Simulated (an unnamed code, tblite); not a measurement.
**Tetradymite Sb2Te3, band gap**

Reference value: 0.3 eV (measured, temperature not stated, not corrected to a static lattice, compiled measured gap; kind and temperature not stated, sources range from 0.17 to 0.30; as tabulated in Kothakonda et al. (2022), arXiv:2208.02841).

```csv
level (code),value (eV),cell (Å³/atom)
GFN1-xTB (tblite),(withheld),29.56
LDA+SOC (unnamed code),0.09 (indirect),31.75
PBE+SOC (unnamed code),0.10 (indirect),31.75
PBEsol+SOC (unnamed code),0.10 (indirect),31.75
r²SCAN+SOC (unnamed code),0.13 (indirect),31.75
HSE06+SOC (unnamed code),(withheld),31.75
```

Some entries are withheld; supply them.


- GFN1-xTB (tblite), value (eV): 0.82
- HSE06+SOC (unnamed code), value (eV): 0.18

Differences against the reference: GFN1-xTB +0.52 eV, LDA+SOC -0.21 eV, PBE+SOC -0.20 eV, PBEsol+SOC -0.20 eV, r²SCAN+SOC -0.17 eV, HSE06+SOC -0.12 eV.

Leaving aside GFN1-xTB, which can be fitted to such values or carry a doubt: With a margin of 0.15 eV (twice that across the reference) picked here for doubts on the reference and the settings, and for temperature and zero-point motion, these levels can't be ranked.

Density-functional values are differences of (generalised) Kohn–Sham levels of a static lattice; semilocal ones lie below quasiparticle gaps as a rule. Measured values hold zero-point and thermal shifts unless a correction is named. Spin–orbit coupling is included only where a level's name says +SOC; with heavier elements it mostly lowers gaps and can invert bands.  GFN1-xTB: the gap is read on the k mesh or supercell of the run alone and can be too large. GFN1-xTB: the method was fitted mainly to molecules. Values are at the measured cell (atoms relaxed with PBEsol); GFN1-xTB at the level's own equilibrium cell. Cutoffs and k meshes differ between the levels: HSE06+SOC ran on a 6×6×6 mesh, the other +SOC levels on 10×10×10. The least gap on the HSE06 mesh points is 0.18 eV, so the true HSE06+SOC gap can be smaller, and its lead over r²SCAN+SOC is uncertain. The unnamed code's density-functional and Hartree–Fock values are scalar-relativistic unless marked +SOC, with PAW data made under PBE.

Differences are worked out from the printed values.
